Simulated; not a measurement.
# LiMgH (triplet): PBE, BLYP, r2SCAN, B97M-V, PBE0, B3LYP over vertical spin and charge gaps, def2-QZVPP

Aim: run LiMgH (triplet) with these functionals over vertical spin and charge gaps, and hold them against the top wave-function level at the same points.

Method: def2-QZVPP, all electrons in the functionals; program: unnamed code, Gaussian basis.

Plan: PBE, BLYP, r2SCAN, B97M-V, PBE0, B3LYP, at charge 0, triplet; charge 0, singlet; charge 0, quintet; charge 1, doublet; charge 1, quartet.

2 further runs of the same task are left out: 2 set aside as unsound or not needed.

### Step 1. The geometry

The geometry is a PBE0/def2-TZVP stationary point (not a proven minimum).

3 atoms, charge 0, spin multiplicity 3.

Atoms are counted from 1 here; the program's logs count them from 0.

Bond lengths: Li1–H3 1.790 Å, Mg2–H3 1.811 Å. Angles: Li1–H3–Mg2 104.5°.

No dispersion term is added; B97M-V holds VV10 nonlocal correlation. B3LYP takes the VWN-RPA correlation.

The geometry shown and the zero of energy belong to the point charge 0, triplet. The yardstick, UCCSD(T), and other wave-function levels (R restricted, U unrestricted, valence and pair active spaces) come from earlier runs.

### Step 2. PBE, charge 0, triplet

File in.yaml:

```yaml
crystal:
  periodic: [false, false, false]
  atoms:
    - {symbol: Li, position_ang: [0.000000, -0.137297, 2.185636]}
    - {symbol: Mg, position_ang: [0.000000, -0.003501, -0.658559]}
    - {symbol: H, position_ang: [0.000000, 1.029907, 0.829180]}
basis:
  gaussian: {orbitals: "def2-QZVPP.json"}
magnetization: {spin_polarized: true, initial_magnetization: 2}
hamiltonian: {xc: {name: PBE}}
output: {orbitals: {seedname: orbitals}}
```

Run with:

```sh
dft run in.yaml --threads 1 --pin off --events-out ev --progress --plain --max-ram 2393MiB
```

The log of the run, cut to the lines that bear on the results:

```text
Functional definition: PBE
  name "PBE"
  cite "Perdew, Burke & Ernzerhof, Phys. Rev. Lett. 77, 3865 (1996) doi:10.1103/PhysRevLett.77.3865"
  parent pbe
[...]
605 factors; their error is unknown
[...]
mean field -5659.64849383 eV, -207.9882459009 hartree, gradient 2.4e-5 eV, S^2 2.000799; 5 other end points of the search recorded, 0 dependent functions left out
reference -5659.64854427 eV, -207.9882477545 hartree; 9, 7 occupied and 119, 121 virtual orbitals, 605 factors
Total energy: -5659.64854427 eV, -207.9882477545 hartree
```

Run time: 8 s. Hardware: 1 thread of Arm Neoverse V1, shared host.

From the report: ⟨S²⟩ of the determinant 2.001 (pure triplet: 2.00).

### Step 3. PBE, charge 0, singlet

in.yaml: that of step 2 with these lines changed.

```diff
@@ -8,3 +8,3 @@
   gaussian: {orbitals: "def2-QZVPP.json"}
-magnetization: {spin_polarized: true, initial_magnetization: 2}
+magnetization: {spin_polarized: true, initial_magnetization: 0}
 hamiltonian: {xc: {name: PBE}}
```

The command is unchanged.

The log of the run, cut to the lines that bear on the results:

```text
Functional definition: PBE
  name "PBE"
  cite "Perdew, Burke & Ernzerhof, Phys. Rev. Lett. 77, 3865 (1996) doi:10.1103/PhysRevLett.77.3865"
  parent pbe
[...]
605 factors; their error is unknown
[...]
mean field -5660.06452001 eV, -208.0035345808 hartree, gradient 9.3e-6 eV, S^2 0.312710; 11 other end points of the search recorded, 0 dependent functions left out
reference -5660.06456887 eV, -208.0035363766 hartree; 8, 8 occupied and 120, 120 virtual orbitals, 605 factors
Total energy: -5660.06456887 eV, -208.0035363766 hartree
```

Run time: 17 s. Hardware: 1 thread of Arm Neoverse V1, shared host.

From the report: ⟨S²⟩ of the determinant 0.313 (pure singlet: 0.00).

From charge 0, triplet: -40.1 kJ/mol.

### Step 4. PBE, charge 0, quintet

in.yaml: that of step 3 with these lines changed.

```diff
@@ -8,3 +8,3 @@
   gaussian: {orbitals: "def2-QZVPP.json"}
-magnetization: {spin_polarized: true, initial_magnetization: 0}
+magnetization: {spin_polarized: true, initial_magnetization: 4}
 hamiltonian: {xc: {name: PBE}}
```

Launched as before.

The log of the run, cut to the lines that bear on the results:

```text
Functional definition: PBE
  name "PBE"
  cite "Perdew, Burke & Ernzerhof, Phys. Rev. Lett. 77, 3865 (1996) doi:10.1103/PhysRevLett.77.3865"
  parent pbe
[...]
605 factors; their error is unknown
[...]
mean field -5654.34108154 eV, -207.7932020967 hartree, gradient 2.0e-5 eV, S^2 6.000019; 5 other end points of the search recorded, 0 dependent functions left out
reference -5654.34113187 eV, -207.7932039463 hartree; 10, 6 occupied and 118, 122 virtual orbitals, 605 factors
Total energy: -5654.34113187 eV, -207.7932039463 hartree
```

Wall time 9.5 s (1 thread of Arm Neoverse V1, shared host).

From the report: ⟨S²⟩ of the determinant 6.000 (pure quintet: 6.00).

From charge 0, triplet: +512.1 kJ/mol.

### Step 5. PBE, charge 1, doublet

in.yaml: that of step 4 with these lines changed.

```diff
@@ -8,3 +8,4 @@
   gaussian: {orbitals: "def2-QZVPP.json"}
-magnetization: {spin_polarized: true, initial_magnetization: 4}
+total_charge: 1
+magnetization: {spin_polarized: true, initial_magnetization: 1}
 hamiltonian: {xc: {name: PBE}}
```

Same command.

The log of the run, cut to the lines that bear on the results:

```text
Functional definition: PBE
  name "PBE"
  cite "Perdew, Burke & Ernzerhof, Phys. Rev. Lett. 77, 3865 (1996) doi:10.1103/PhysRevLett.77.3865"
  parent pbe
[...]
605 factors; their error is unknown
[...]
mean field -5654.69896058 eV, -207.8063539085 hartree, gradient 7.5e-5 eV, S^2 0.751312; 0 other end points of the search recorded, 0 dependent functions left out
reference -5654.69901009 eV, -207.8063557282 hartree; 8, 7 occupied and 120, 121 virtual orbitals, 605 factors
Total energy: -5654.69901009 eV, -207.8063557282 hartree
```

Run time: 3 s. Hardware: 1 thread of Arm Neoverse V1, shared host.

From the report: ⟨S²⟩ of the determinant 0.751 (pure doublet: 0.75).

From charge 0, triplet: +477.6 kJ/mol.

### Step 6. PBE, charge 1, quartet

in.yaml: that of step 5 with these lines changed.

```diff
@@ -9,3 +9,3 @@
 total_charge: 1
-magnetization: {spin_polarized: true, initial_magnetization: 1}
+magnetization: {spin_polarized: true, initial_magnetization: 3}
 hamiltonian: {xc: {name: PBE}}
```

Launched as before.

The log of the run, cut to the lines that bear on the results:

```text
Functional definition: PBE
  name "PBE"
  cite "Perdew, Burke & Ernzerhof, Phys. Rev. Lett. 77, 3865 (1996) doi:10.1103/PhysRevLett.77.3865"
  parent pbe
[...]
605 factors; their error is unknown
[...]
mean field -5649.16368078 eV, -207.6029361281 hartree, gradient 1.8e-5 eV, S^2 3.750026; 4 other end points of the search recorded, 0 dependent functions left out
reference -5649.16374614 eV, -207.6029385299 hartree; 9, 6 occupied and 119, 122 virtual orbitals, 605 factors
Total energy: -5649.16374614 eV, -207.6029385299 hartree
```

It took 6.5 s on 1 thread of Arm Neoverse V1, shared host.

From the report: ⟨S²⟩ of the determinant 3.750 (pure quartet: 3.75).

From charge 0, triplet: +1011.6 kJ/mol.

### Step 7. BLYP, charge 0, triplet

in.yaml: that of step 6 with these lines changed.

```diff
@@ -8,5 +8,3 @@
   gaussian: {orbitals: "def2-QZVPP.json"}
-total_charge: 1
-magnetization: {spin_polarized: true, initial_magnetization: 3}
-hamiltonian: {xc: {name: PBE}}
-output: {orbitals: {seedname: orbitals}}
+magnetization: {spin_polarized: true, initial_magnetization: 2}
+hamiltonian: {xc: {name: BLYP}}
```

Launched as before.

The log of the run, cut to the lines that bear on the results:

```text
Functional definition: BLYP
  name "BLYP"
  cite "Becke, Phys. Rev. A 38, 3098 (1988) doi:10.1103/PhysRevA.38.3098"
  cite "Lee, Yang & Parr, Phys. Rev. B 37, 785 (1988) doi:10.1103/PhysRevB.37.785"
[...]
605 factors; their error is unknown
[...]
mean field -5663.71691576 eV, -208.1377576488 hartree, gradient 6.7e-6 eV, S^2 2.001104; 5 other end points of the search recorded, 0 dependent functions left out
reference -5663.71718715 eV, -208.1377676225 hartree; 9, 7 occupied and 119, 121 virtual orbitals, 605 factors
Total energy: -5663.71718715 eV, -208.1377676225 hartree
```

It took 11 s on 1 thread of Arm Neoverse V1, shared host.

From the report: ⟨S²⟩ of the determinant 2.001 (pure triplet: 2.00).

### Step 8. BLYP, charge 0, singlet

in.yaml: that of step 7 with these lines changed.

```diff
@@ -8,3 +8,3 @@
   gaussian: {orbitals: "def2-QZVPP.json"}
-magnetization: {spin_polarized: true, initial_magnetization: 2}
+magnetization: {spin_polarized: true, initial_magnetization: 0}
 hamiltonian: {xc: {name: BLYP}}
```

The command is unchanged.

The log of the run, cut to the lines that bear on the results:

```text
Functional definition: BLYP
  name "BLYP"
  cite "Becke, Phys. Rev. A 38, 3098 (1988) doi:10.1103/PhysRevA.38.3098"
  cite "Lee, Yang & Parr, Phys. Rev. B 37, 785 (1988) doi:10.1103/PhysRevB.37.785"
[...]
605 factors; their error is unknown
[...]
mean field -5664.25811701 eV, -208.1576464281 hartree, gradient 7.8e-6 eV, S^2 0.140829; 13 other end points of the search recorded, 0 dependent functions left out
reference -5664.25838933 eV, -208.1576564357 hartree; 8, 8 occupied and 120, 120 virtual orbitals, 605 factors
Total energy: -5664.25838933 eV, -208.1576564357 hartree
```

It took 26 s on 1 thread of Arm Neoverse V1, shared host.

From the report: ⟨S²⟩ of the determinant 0.141 (pure singlet: 0.00).

From charge 0, triplet: -52.2 kJ/mol.

### Step 9. BLYP, charge 0, quintet

in.yaml: that of step 8 with these lines changed.

```diff
@@ -8,3 +8,3 @@
   gaussian: {orbitals: "def2-QZVPP.json"}
-magnetization: {spin_polarized: true, initial_magnetization: 0}
+magnetization: {spin_polarized: true, initial_magnetization: 4}
 hamiltonian: {xc: {name: BLYP}}
```

The command is unchanged.

The log of the run, cut to the lines that bear on the results:

```text
Functional definition: BLYP
  name "BLYP"
  cite "Becke, Phys. Rev. A 38, 3098 (1988) doi:10.1103/PhysRevA.38.3098"
  cite "Lee, Yang & Parr, Phys. Rev. B 37, 785 (1988) doi:10.1103/PhysRevB.37.785"
[...]
605 factors; their error is unknown
[...]
mean field -5658.01425225 eV, -207.9281886305 hartree, gradient 1.7e-5 eV, S^2 6.000019; 7 other end points of the search recorded, 0 dependent functions left out
reference -5658.01458666 eV, -207.9282009197 hartree; 10, 6 occupied and 118, 122 virtual orbitals, 605 factors
Total energy: -5658.01458666 eV, -207.9282009197 hartree
```

It took 10 s on 1 thread of Arm Neoverse V1, shared host.

From the report: ⟨S²⟩ of the determinant 6.000 (pure quintet: 6.00).

From charge 0, triplet: +550.2 kJ/mol.

### Step 10. BLYP, charge 1, doublet

in.yaml: that of step 9 with these lines changed.

```diff
@@ -8,3 +8,4 @@
   gaussian: {orbitals: "def2-QZVPP.json"}
-magnetization: {spin_polarized: true, initial_magnetization: 4}
+total_charge: 1
+magnetization: {spin_polarized: true, initial_magnetization: 1}
 hamiltonian: {xc: {name: BLYP}}
```

The command is unchanged.

The log of the run, cut to the lines that bear on the results:

```text
Functional definition: BLYP
  name "BLYP"
  cite "Becke, Phys. Rev. A 38, 3098 (1988) doi:10.1103/PhysRevA.38.3098"
  cite "Lee, Yang & Parr, Phys. Rev. B 37, 785 (1988) doi:10.1103/PhysRevB.37.785"
[...]
605 factors; their error is unknown
[...]
mean field -5658.95710266 eV, -207.9628377437 hartree, gradient 1.1e-5 eV, S^2 0.751569; 0 other end points of the search recorded, 0 dependent functions left out
reference -5658.95739188 eV, -207.9628483727 hartree; 8, 7 occupied and 120, 121 virtual orbitals, 605 factors
Total energy: -5658.95739188 eV, -207.9628483727 hartree
```

Wall time 3.2 s (1 thread of Arm Neoverse V1, shared host).

From the report: ⟨S²⟩ of the determinant 0.752 (pure doublet: 0.75).

From charge 0, triplet: +459.3 kJ/mol.

### Step 11. BLYP, charge 1, quartet

in.yaml: that of step 10 with these lines changed.

```diff
@@ -9,3 +9,3 @@
 total_charge: 1
-magnetization: {spin_polarized: true, initial_magnetization: 1}
+magnetization: {spin_polarized: true, initial_magnetization: 3}
 hamiltonian: {xc: {name: BLYP}}
```

Launched as before.

The log of the run, cut to the lines that bear on the results:

```text
Functional definition: BLYP
  name "BLYP"
  cite "Becke, Phys. Rev. A 38, 3098 (1988) doi:10.1103/PhysRevA.38.3098"
  cite "Lee, Yang & Parr, Phys. Rev. B 37, 785 (1988) doi:10.1103/PhysRevB.37.785"
[...]
605 factors; their error is unknown
[...]
mean field -5653.11271374 eV, -207.7480604125 hartree, gradient 2.4e-5 eV, S^2 3.750018; 4 other end points of the search recorded, 0 dependent functions left out
reference -5653.11307911 eV, -207.7480738396 hartree; 9, 6 occupied and 119, 122 virtual orbitals, 605 factors
Total energy: -5653.11307911 eV, -207.7480738396 hartree
```

Run time: 7 s. Hardware: 1 thread of Arm Neoverse V1, shared host.

From the report: ⟨S²⟩ of the determinant 3.750 (pure quartet: 3.75).

From charge 0, triplet: +1023.1 kJ/mol.

### Step 12. r2SCAN, charge 0, triplet

in.yaml: that of step 11 with these lines changed.

```diff
@@ -8,4 +8,3 @@
   gaussian: {orbitals: "def2-QZVPP.json"}
-total_charge: 1
-magnetization: {spin_polarized: true, initial_magnetization: 3}
-hamiltonian: {xc: {name: BLYP}}
+magnetization: {spin_polarized: true, initial_magnetization: 2}
+hamiltonian: {xc: {name: r2SCAN}}
```

Same command.

The log of the run, cut to the lines that bear on the results:

```text
Functional definition: r2SCAN
  name "r2SCAN"
  cite "Furness, Kaplan, Ning, Perdew & Sun, J. Phys. Chem. Lett. 11, 8208 (2020) doi:10.1021/acs.jpclett.0c02405"
  cite "Furness, Kaplan, Ning, Perdew & Sun, J. Phys. Chem. Lett. 11, 9248 (2020) doi:10.1021/acs.jpclett.0c03077"
  parent r2scan
[...]
605 factors; their error is unknown
[...]
mean field -5662.88685210 eV, -208.1072533722 hartree, gradient 9.2e-6 eV, S^2 2.001907; 5 other end points of the search recorded, 0 dependent functions left out
reference -5662.88688600 eV, -208.1072546180 hartree; 9, 7 occupied and 119, 121 virtual orbitals, 605 factors
Total energy: -5662.88688600 eV, -208.1072546180 hartree
```

Wall time 16 s (1 thread of Arm Neoverse V1, shared host).

From the report: ⟨S²⟩ of the determinant 2.002 (pure triplet: 2.00).

### Step 13. r2SCAN, charge 0, singlet

in.yaml: that of step 12 with these lines changed.

```diff
@@ -8,3 +8,3 @@
   gaussian: {orbitals: "def2-QZVPP.json"}
-magnetization: {spin_polarized: true, initial_magnetization: 2}
+magnetization: {spin_polarized: true, initial_magnetization: 0}
 hamiltonian: {xc: {name: r2SCAN}}
```

Launched as before.

The log of the run, cut to the lines that bear on the results:

```text
Functional definition: r2SCAN
  name "r2SCAN"
  cite "Furness, Kaplan, Ning, Perdew & Sun, J. Phys. Chem. Lett. 11, 8208 (2020) doi:10.1021/acs.jpclett.0c02405"
  cite "Furness, Kaplan, Ning, Perdew & Sun, J. Phys. Chem. Lett. 11, 9248 (2020) doi:10.1021/acs.jpclett.0c03077"
  parent r2scan
[...]
605 factors; their error is unknown
[...]
mean field -5663.21846273 eV, -208.1194398380 hartree, gradient 3.2e-5 eV, S^2 0.498256; 6 other end points of the search recorded, 0 dependent functions left out
reference -5663.21850164 eV, -208.1194412679 hartree; 8, 8 occupied and 120, 120 virtual orbitals, 605 factors
Total energy: -5663.21850164 eV, -208.1194412679 hartree
```

Run time: 28 s. Hardware: 1 thread of Arm Neoverse V1, shared host; peak memory 0.28 GiB.

From the report: ⟨S²⟩ of the determinant 0.498 (pure singlet: 0.00).

From charge 0, triplet: -32.0 kJ/mol.

### Step 14. r2SCAN, charge 0, quintet

in.yaml: that of step 13 with these lines changed.

```diff
@@ -8,3 +8,3 @@
   gaussian: {orbitals: "def2-QZVPP.json"}
-magnetization: {spin_polarized: true, initial_magnetization: 0}
+magnetization: {spin_polarized: true, initial_magnetization: 4}
 hamiltonian: {xc: {name: r2SCAN}}
```

The command is unchanged.

The log of the run, cut to the lines that bear on the results:

```text
Functional definition: r2SCAN
  name "r2SCAN"
  cite "Furness, Kaplan, Ning, Perdew & Sun, J. Phys. Chem. Lett. 11, 8208 (2020) doi:10.1021/acs.jpclett.0c02405"
  cite "Furness, Kaplan, Ning, Perdew & Sun, J. Phys. Chem. Lett. 11, 9248 (2020) doi:10.1021/acs.jpclett.0c03077"
  parent r2scan
[...]
605 factors; their error is unknown
[...]
mean field -5657.70113164 eV, -207.9166816604 hartree, gradient 6.5e-6 eV, S^2 6.000084; 7 other end points of the search recorded, 0 dependent functions left out
reference -5657.70116315 eV, -207.9166828183 hartree; 10, 6 occupied and 118, 122 virtual orbitals, 605 factors
Total energy: -5657.70116315 eV, -207.9166828183 hartree
```

It took 17 s on 1 thread of Arm Neoverse V1, shared host.

From the report: ⟨S²⟩ of the determinant 6.000 (pure quintet: 6.00).

From charge 0, triplet: +500.3 kJ/mol.

### Step 15. r2SCAN, charge 1, doublet

in.yaml: that of step 14 with these lines changed.

```diff
@@ -8,3 +8,4 @@
   gaussian: {orbitals: "def2-QZVPP.json"}
-magnetization: {spin_polarized: true, initial_magnetization: 4}
+total_charge: 1
+magnetization: {spin_polarized: true, initial_magnetization: 1}
 hamiltonian: {xc: {name: r2SCAN}}
```

Launched as before.

The log of the run, cut to the lines that bear on the results:

```text
Functional definition: r2SCAN
  name "r2SCAN"
  cite "Furness, Kaplan, Ning, Perdew & Sun, J. Phys. Chem. Lett. 11, 8208 (2020) doi:10.1021/acs.jpclett.0c02405"
  cite "Furness, Kaplan, Ning, Perdew & Sun, J. Phys. Chem. Lett. 11, 9248 (2020) doi:10.1021/acs.jpclett.0c03077"
  parent r2scan
[...]
605 factors; their error is unknown
[...]
mean field -5657.99164314 eV, -207.9273577610 hartree, gradient 8.8e-5 eV, S^2 0.753348; 0 other end points of the search recorded, 0 dependent functions left out
reference -5657.99166338 eV, -207.9273585048 hartree; 8, 7 occupied and 120, 121 virtual orbitals, 605 factors
Total energy: -5657.99166338 eV, -207.9273585048 hartree
```

Wall time 6 s (1 thread of Arm Neoverse V1, shared host).

From the report: ⟨S²⟩ of the determinant 0.753 (pure doublet: 0.75).

From charge 0, triplet: +472.3 kJ/mol.

### Step 16. r2SCAN, charge 1, quartet

in.yaml: that of step 15 with these lines changed.

```diff
@@ -9,3 +9,3 @@
 total_charge: 1
-magnetization: {spin_polarized: true, initial_magnetization: 1}
+magnetization: {spin_polarized: true, initial_magnetization: 3}
 hamiltonian: {xc: {name: r2SCAN}}
```

The command is unchanged.

The log of the run, cut to the lines that bear on the results:

```text
Functional definition: r2SCAN
  name "r2SCAN"
  cite "Furness, Kaplan, Ning, Perdew & Sun, J. Phys. Chem. Lett. 11, 8208 (2020) doi:10.1021/acs.jpclett.0c02405"
  cite "Furness, Kaplan, Ning, Perdew & Sun, J. Phys. Chem. Lett. 11, 9248 (2020) doi:10.1021/acs.jpclett.0c03077"
  parent r2scan
[...]
605 factors; their error is unknown
[...]
mean field -5652.53525161 eV, -207.7268390705 hartree, gradient 2.4e-6 eV, S^2 3.750093; 4 other end points of the search recorded, 0 dependent functions left out
reference -5652.53527720 eV, -207.7268400112 hartree; 9, 6 occupied and 119, 122 virtual orbitals, 605 factors
Total energy: -5652.53527720 eV, -207.7268400112 hartree
```

It took 13 s on 1 thread of Arm Neoverse V1, shared host.

From the report: ⟨S²⟩ of the determinant 3.750 (pure quartet: 3.75).

From charge 0, triplet: +998.8 kJ/mol.

### Step 17. B97M-V, charge 0, triplet

in.yaml: that of step 16 with these lines changed.

```diff
@@ -8,4 +8,3 @@
   gaussian: {orbitals: "def2-QZVPP.json"}
-total_charge: 1
-magnetization: {spin_polarized: true, initial_magnetization: 3}
-hamiltonian: {xc: {name: r2SCAN}}
+magnetization: {spin_polarized: true, initial_magnetization: 2}
+hamiltonian: {xc: {name: B97M-V}}
```

Launched as before.

The log of the run, cut to the lines that bear on the results:

```text
Functional definition: B97M-V
  name "B97M-V"
  cite "Mardirossian & Head-Gordon, J. Chem. Phys. 142, 074111 (2015) doi:10.1063/1.4907719"
  cite "Becke, J. Chem. Phys. 107, 8554 (1997) doi:10.1063/1.475007"
  cite "Vydrov & Van Voorhis, J. Chem. Phys. 133, 244103 (2010) doi:10.1063/1.3521275"
  # Of w^i u^j: cxij and so on, Table III.
[...]
  gx(w, u) = cx00 + cx01*u + cx02*u^2 + (cx10 + cx11*u)*w
[...]
  gos(w, u) = cos00 + cos01*u + cos03*u^3 + cos10*w + cos32*w^3*u^2
[...]
      + integral(e_c_pw_mod_opposite_spin*gos(b97_w_opposite, b97_u_opposite)) + vv10(b, c)
605 factors; their error is unknown
[...]
mean field -5663.25814370 eV, -208.1208980868 hartree, gradient 3.9e-5 eV, S^2 2.000986; 4 other end points of the search recorded, 0 dependent functions left out
reference -5663.25821085 eV, -208.1209005544 hartree; 9, 7 occupied and 119, 121 virtual orbitals, 605 factors
Total energy: -5663.25821085 eV, -208.1209005544 hartree
```

Run time: 43 s. Hardware: 1 thread of Arm Neoverse V1, shared host; peak memory 0.36 GiB.

From the report: ⟨S²⟩ of the determinant 2.001 (pure triplet: 2.00).

### Step 18. B97M-V, charge 0, singlet

in.yaml: that of step 17 with these lines changed.

```diff
@@ -8,3 +8,3 @@
   gaussian: {orbitals: "def2-QZVPP.json"}
-magnetization: {spin_polarized: true, initial_magnetization: 2}
+magnetization: {spin_polarized: true, initial_magnetization: 0}
 hamiltonian: {xc: {name: B97M-V}}
```

Launched as before.

The log of the run, cut to the lines that bear on the results:

```text
Functional definition: B97M-V
  name "B97M-V"
  cite "Mardirossian & Head-Gordon, J. Chem. Phys. 142, 074111 (2015) doi:10.1063/1.4907719"
  cite "Becke, J. Chem. Phys. 107, 8554 (1997) doi:10.1063/1.475007"
  cite "Vydrov & Van Voorhis, J. Chem. Phys. 133, 244103 (2010) doi:10.1063/1.3521275"
  # Of w^i u^j: cxij and so on, Table III.
[...]
  gx(w, u) = cx00 + cx01*u + cx02*u^2 + (cx10 + cx11*u)*w
[...]
  gos(w, u) = cos00 + cos01*u + cos03*u^3 + cos10*w + cos32*w^3*u^2
[...]
      + integral(e_c_pw_mod_opposite_spin*gos(b97_w_opposite, b97_u_opposite)) + vv10(b, c)
605 factors; their error is unknown
[...]
mean field -5663.88352749 eV, -208.1438805171 hartree, gradient 2.1e-5 eV, S^2 0.102401; 12 other end points of the search recorded, 0 dependent functions left out
reference -5663.88359893 eV, -208.1438831425 hartree; 8, 8 occupied and 120, 120 virtual orbitals, 605 factors
Total energy: -5663.88359893 eV, -208.1438831425 hartree
```

Run time: 71 s. Hardware: 1 thread of Arm Neoverse V1, shared host; peak memory 0.36 GiB.

From the report: ⟨S²⟩ of the determinant 0.102 (pure singlet: 0.00).

From charge 0, triplet: -60.3 kJ/mol.

[end of part 1 of 2]
